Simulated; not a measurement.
# BF+ (doublet): correlated methods under varied settings at distance B1–F2 = 1.494 Å, part 2 of 2

Gaussian basis; the settings change from run to run. Earlier steps stand in the parts before.

**8. CCSDT on ROHF/6-31G**

Input file in.yaml:

```yaml
crystal:
  periodic: [false, false, false]
  atoms:
    - {symbol: B, position_ang: [0.000000, 0.000000, 0.000000]}
    - {symbol: F, position_ang: [0.000000, 0.000000, 1.494000]}
basis:
  gaussian: {orbitals: 6-31G}
total_charge: 1
magnetization: {spin_polarized: false, initial_magnetization: 1}
correlation: {method: ccsdt, electrons: valence, diis_vectors: 1}
accuracy: high
scf: {lower_state_search: off}
```

Run with:

```console
$ dft run in.yaml --threads 1 --pin off --events-out ev --progress --plain --max-ram 2393MiB
```

The log of the run:

```text
Functional definition: HF
  name "HF"
  cite "Fock, Z. Phys. 61, 126 (1930) doi:10.1007/BF01340294"
  parent pbe
  exchange = exact_x
  correlation = 0
these checks for a lower state are left out or cut short: stability, starts, cluster_reference, orbital_swaps, neighbouring_geometries, increment
349 factors; integrals over basis functions are off by at most 4.1e-9 eV
mean field evaluation 1: about -3354.7641 eV, gradient 6.7e1 eV
mean field evaluation 2: about -3354.7741 eV, gradient 6.6e1 eV
mean field evaluation 4: about -3363.5516 eV, gradient 1.8e1 eV
mean field evaluation 8: about -3364.5516 eV, gradient 4.1e-1 eV
mean field evaluation 16: about -3364.5523 eV, gradient 2.4e-8 eV
mean field -3364.55225768 eV, -123.6450148942 hartree, gradient 2.6e-8 eV, S^2 0.750000; 0 other end points of the search recorded, 0 dependent functions left out
2 core orbitals not correlated: weight in the atoms' cores, before any rotation towards them, 1.000 or more for the frozen orbitals, at most 0.000 for the correlated occupied ones
reference -3364.55225768 eV, -123.6450148942 hartree; 5, 4 occupied and 11, 12 virtual orbitals, 349 factors
second order -4.48904641 eV of doubles, -0.01588398 eV of singles
cycle   1  -4.17089261 eV  change    3.3e-1 eV  update   1.3e-1
cycle   2  -4.51842424 eV  change   -3.5e-1 eV  update   9.4e-2
cycle   3  -4.61422383 eV  change   -9.6e-2 eV  update   3.9e-2
cycle   4  -4.72681796 eV  change   -1.1e-1 eV  update   2.3e-2
cycle   5  -4.71687808 eV  change    9.9e-3 eV  update   1.9e-2
cycle   6  -4.75139032 eV  change   -3.5e-2 eV  update   1.6e-2
cycle   7  -4.76045187 eV  change   -9.1e-3 eV  update   7.6e-3
cycle   8  -4.78777836 eV  change   -2.7e-2 eV  update   5.1e-3
cycle   9  -4.78234662 eV  change    5.4e-3 eV  update   3.4e-3
cycle  10  -4.78881710 eV  change   -6.5e-3 eV  update   2.8e-3
cycle  11  -4.78995622 eV  change   -1.1e-3 eV  update   1.4e-3
cycle  12  -4.79355446 eV  change   -3.6e-3 eV  update   1.0e-3
cycle  13  -4.79235335 eV  change    1.2e-3 eV  update   8.1e-4
cycle  14  -4.79369411 eV  change   -1.3e-3 eV  update   7.2e-4
cycle  15  -4.79389810 eV  change   -2.0e-4 eV  update   3.8e-4
cycle  16  -4.79496913 eV  change   -1.1e-3 eV  update   2.9e-4
cycle  17  -4.79444573 eV  change    5.2e-4 eV  update   2.2e-4
cycle  18  -4.79481541 eV  change   -3.7e-4 eV  update   1.9e-4
cycle  19  -4.79485045 eV  change   -3.5e-5 eV  update   1.1e-4
cycle  20  -4.79510972 eV  change   -2.6e-4 eV  update   8.5e-5
cycle  21  -4.79494677 eV  change    1.6e-4 eV  update   7.2e-5
cycle  22  -4.79504246 eV  change   -9.6e-5 eV  update   5.8e-5
cycle  23  -4.79505083 eV  change   -8.4e-6 eV  update   3.4e-5
cycle  24  -4.79513527 eV  change   -8.4e-5 eV  update   2.7e-5
cycle  25  -4.79508056 eV  change    5.5e-5 eV  update   2.4e-5
cycle  26  -4.79510578 eV  change   -2.5e-5 eV  update   1.8e-5
cycle  27  -4.79510818 eV  change   -2.4e-6 eV  update   1.1e-5
cycle  28  -4.79513526 eV  change   -2.7e-5 eV  update   8.9e-6
cycle  29  -4.79511872 eV  change    1.7e-5 eV  update   8.3e-6
cycle  30  -4.79512500 eV  change   -6.3e-6 eV  update   5.4e-6
cycle  31  -4.79512551 eV  change   -5.1e-7 eV  update   3.8e-6
cycle  32  -4.79513412 eV  change   -8.6e-6 eV  update   3.0e-6
cycle  33  -4.79512942 eV  change    4.7e-6 eV  update   2.8e-6
cycle  34  -4.79513106 eV  change   -1.6e-6 eV  update   1.7e-6
cycle  35  -4.79513107 eV  change   -9.7e-9 eV  update   1.3e-6
cycle  36  -4.79513377 eV  change   -2.7e-6 eV  update   1.0e-6
cycle  37  -4.79513251 eV  change    1.3e-6 eV  update   9.5e-7
cycle  38  -4.79513307 eV  change   -5.6e-7 eV  update   5.4e-7
cycle  39  -4.79513279 eV  change    2.8e-7 eV  update   4.4e-7
cycle  40  -4.79513357 eV  change   -7.7e-7 eV  update   3.7e-7
cycle  41  -4.79513333 eV  change    2.3e-7 eV  update   3.1e-7
cycle  42  -4.79513357 eV  change   -2.4e-7 eV  update   2.1e-7
cycle  43  -4.79513340 eV  change    1.7e-7 eV  update   1.8e-7
cycle  44  -4.79513369 eV  change   -2.9e-7 eV  update   1.5e-7
cycle  45  -4.79513363 eV  change    6.1e-8 eV  update   1.2e-7
cycle  46  -4.79513374 eV  change   -1.1e-7 eV  update   8.5e-8
cycle  47  -4.79513365 eV  change    9.3e-8 eV  update   7.0e-8
cycle  48  -4.79513376 eV  change   -1.1e-7 eV  update   6.2e-8
cycle  49  -4.79513374 eV  change    1.5e-8 eV  update   4.4e-8
cycle  50  -4.79513380 eV  change   -5.4e-8 eV  update   3.4e-8
cycle  51  -4.79513375 eV  change    4.5e-8 eV  update   2.8e-8
cycle  52  -4.79513379 eV  change   -3.9e-8 eV  update   2.5e-8
cycle  53  -4.79513379 eV  change    3.8e-9 eV  update   1.7e-8
cycle  54  -4.79513381 eV  change   -2.5e-8 eV  update   1.3e-8
cycle  55  -4.79513379 eV  change    2.0e-8 eV  update   1.1e-8
cycle  56  -4.79513381 eV  change   -1.4e-8 eV  update   9.5e-9
cycle  57  -4.79513380 eV  change    1.1e-9 eV  update   6.5e-9
cycle  58  -4.79513382 eV  change   -1.1e-8 eV  update   5.3e-9
cycle  59  -4.79513381 eV  change    8.2e-9 eV  update   4.6e-9
cycle  60  -4.79513381 eV  change   -4.8e-9 eV  update   3.6e-9
cycle  61  -4.79513381 eV  change   4.2e-10 eV  update   2.6e-9
cycle  62  -4.79513382 eV  change   -4.9e-9 eV  update   2.1e-9
cycle  63  -4.79513381 eV  change    3.1e-9 eV  update   1.9e-9
cycle  64  -4.79513382 eV  change   -1.6e-9 eV  update   1.4e-9
cycle  65  -4.79513381 eV  change   2.2e-10 eV  update   1.0e-9
cycle  66  -4.79513382 eV  change   -2.0e-9 eV  update  8.3e-10
cycle  67  -4.79513382 eV  change    1.1e-9 eV  update  7.6e-10
Total energy: -3369.34739149 eV, -123.8212328117 hartree
Checks for a lower state left out: stability, starts, cluster_reference, orbital_swaps, neighbouring_geometries, increment
```

Wall time 3.1 s (1 thread of Arm Neoverse N1, shared host).

From the report: correlation -4.7951 eV; T1 0.040; largest double amplitude 0.05.

**9. MRCISD+Q(5,6)/6-31G**

in.yaml: that of step 8 with these lines changed.

```diff
@@ -9,4 +9,4 @@
 magnetization: {spin_polarized: false, initial_magnetization: 1}
-correlation: {method: ccsdt, electrons: valence, diis_vectors: 1}
+hamiltonian: {pseudopotentials: {relativity: scalar}}
+correlation: {method: fic_mrcisd_q, electrons: valence, active_space: {window: {electrons: 5, orbitals: 6}}}
 accuracy: high
-scf: {lower_state_search: off}
```

The command is unchanged.

The log of the run:

```text
Functional definition: HF
  name "HF"
  cite "Fock, Z. Phys. 61, 126 (1930) doi:10.1007/BF01340294"
  parent pbe
  exchange = exact_x
  correlation = 0
350 factors; integrals over basis functions are off by at most 3.4e-9 eV
mean field evaluation 1: about -3357.1349 eV, gradient 6.7e1 eV
mean field evaluation 2: about -3357.1449 eV, gradient 6.6e1 eV
mean field evaluation 4: about -3365.9337 eV, gradient 1.8e1 eV
mean field evaluation 8: about -3366.9322 eV, gradient 4.1e-1 eV
mean field evaluation 16: about -3366.9329 eV, gradient 2.4e-8 eV
mean field -3366.93292532 eV, -123.7325028166 hartree, gradient 2.6e-8 eV, S^2 0.750000; 0 other end points of the search recorded, 0 dependent functions left out
reference -3366.93292532 eV, -123.7325028166 hartree; 7, 6 occupied and 11, 12 virtual orbitals, 350 factors
state -3368.94904662 eV, -123.8065939077 hartree
contracted CI cycle   1: correlation 0.00000000 eV, 0.0000000000 hartree, residual 1.64e1 eV
contracted CI cycle   2: correlation -2.40946804 eV, -0.0885463172 hartree, residual 2.92e0 eV
contracted CI cycle   3: correlation -2.56879282 eV, -0.0944013949 hartree, residual 1.51e0 eV
contracted CI cycle   4: correlation -2.61475736 eV, -0.0960905608 hartree, residual 7.59e-1 eV
contracted CI cycle   5: correlation -2.62419791 eV, -0.0964374943 hartree, residual 2.47e-1 eV
contracted CI cycle   6: correlation -2.62496993 eV, -0.0964658657 hartree, residual 7.88e-2 eV
contracted CI cycle   7: correlation -2.62506968 eV, -0.0964695316 hartree, residual 2.94e-2 eV
contracted CI cycle   8: correlation -2.62508380 eV, -0.0964700503 hartree, residual 1.17e-2 eV
contracted CI cycle   9: correlation -2.62508586 eV, -0.0964701258 hartree, residual 3.86e-3 eV
contracted CI cycle  10: correlation -2.62508606 eV, -0.0964701335 hartree, residual 1.16e-3 eV
contracted CI cycle  11: correlation -2.62508608 eV, -0.0964701342 hartree, residual 3.82e-4 eV
contracted CI cycle  12: correlation -2.62508608 eV, -0.0964701343 hartree, residual 1.33e-4 eV
contracted CI cycle  13: correlation -2.62508609 eV, -0.0964701343 hartree, residual 4.23e-5 eV
contracted CI cycle  14: correlation -2.62508609 eV, -0.0964701343 hartree, residual 1.33e-5 eV
contracted CI cycle  15: correlation -2.62508609 eV, -0.0964701343 hartree, residual 4.14e-6 eV
contracted CI cycle  16: correlation -2.62508609 eV, -0.0964701343 hartree, residual 1.53e-6 eV
state -3368.94904662 eV, -123.8065939077 hartree; corrected -3371.70047440 eV, -123.9077070135 hartree
Total energy: -3371.70047440 eV, -123.9077070135 hartree
Relativity: scalar
```

Run time: 2.9 s. Hardware: 1 thread of Arm Neoverse N1, shared host.

From the report: 150 determinants; active occupations 1.96, 1.95, 1.00, 0.04, 0.04, 0.00.

**10. NEVPT4(SD)(1,3)/6-31G**

Input file in.yaml:

```yaml
crystal:
  periodic: [false, false, false]
  atoms:
    - {symbol: B, position_ang: [0.000000, 0.000000, 0.000000]}
    - {symbol: F, position_ang: [0.000000, 0.000000, 1.494000]}
basis:
  gaussian: {orbitals: 6-31G}
total_charge: 1
magnetization: {spin_polarized: false, initial_magnetization: 1}
correlation: {method: fic_nevpt4_sd, electrons: valence, active_space: {window: {electrons: 1, orbitals: 3}}}
```

Same command.

The log of the run:

```text
Functional definition: HF
  name "HF"
  cite "Fock, Z. Phys. 61, 126 (1930) doi:10.1007/BF01340294"
  parent pbe
  exchange = exact_x
  correlation = 0
201 factors; integrals over basis functions are off by at most 1.8e-4 eV
mean field evaluation 1: about -3354.7641 eV, gradient 6.7e1 eV
mean field evaluation 2: about -3354.7740 eV, gradient 6.6e1 eV
mean field evaluation 4: about -3363.5515 eV, gradient 1.8e1 eV
mean field evaluation 8: about -3364.5515 eV, gradient 4.1e-1 eV
mean field evaluation 16: about -3361.2930 eV, gradient 8.8e-1 eV
mean field -3364.55219585 eV, -123.6450126222 hartree, gradient 1.3e-6 eV, S^2 0.750000; 0 other end points of the search recorded, 0 dependent functions left out
reference -3364.55219585 eV, -123.6450126222 hartree; 7, 6 occupied and 11, 12 virtual orbitals, 201 factors
state -3364.55219585 eV, -123.6450126222 hartree
state -3364.55219585 eV, -123.6450126222 hartree; corrected -3369.12042501 eV, -123.8128919473 hartree
WARN: 2 active orbitals are nearly empty or full. The corrections depend on them more than the energy does, and are more stable in an active space without them
Total energy: -3369.12042501 eV, -123.8128919473 hartree
```

Wall time 0.63 s (1 thread of Arm Neoverse N1, shared host).

From the report: 1 determinant; active occupations 1.00, 0.00, 0.00. The report marks this result as in doubt.

**11. All runs side by side**

Where basis and cores are those of an earlier FCI/6-31G run (-3369.3555 eV), and the records show the same count of frozen orbitals and kind of state, the miss against it is given; a blank cell means that this couldn't be shown. † marks a result that the program doubts.

```tsv
level	correlated	functions	energy (eV)	from FCI (meV)	time
BCCD/def2-SVP (on PBE orbitals)	outside noble gas	28	-3368.9545		2.4 s
CCSD(T) on UHF/6-31G	outside noble gas	18	-3369.3116	43.9	0.45 s
CCSDT(Q)/B on ROHF/6-31G	valence	18	-3369.3501	5.4	4.7 s
NEVPT2(3,6)/6-31G	all	18	-3369.0162		0.66 s
CASCI(1,2)/6-31G (beside a point charge)		18	-3361.1577		0.12 s
NEVPT2(3,4)/6-31G	all	18	-3369.1115		0.42 s
CCSDT on ROHF/6-31G	valence	18	-3369.3474	8.1	3.1 s
MRCISD+Q(5,6)/6-31G (relativity set)	valence	18	-3371.7005		2.9 s
NEVPT4(SD)(1,3)/6-31G †	valence	18	-3369.1204		0.63 s
```

**12. Summary of results**

This closing draws on all 2 parts.

| quantity | value |
| --- | --- |
| runs | 9 |
| quickest | CASCI(1,2)/6-31G (beside a point charge), 0.12 s |
| slowest | CCSDT(Q)/B on ROHF/6-31G, 4.7 s |

**Reading.** Total energies in different bases, with other cores or another treatment of relativity can't be set against each other. CCSDT(Q)/B on ROHF/6-31G took 39 times as long as CASCI(1,2)/6-31G (beside a point charge); the jobs differ in more than the method. Among the correlated runs with a miss given, it spans +5 to +44 meV.
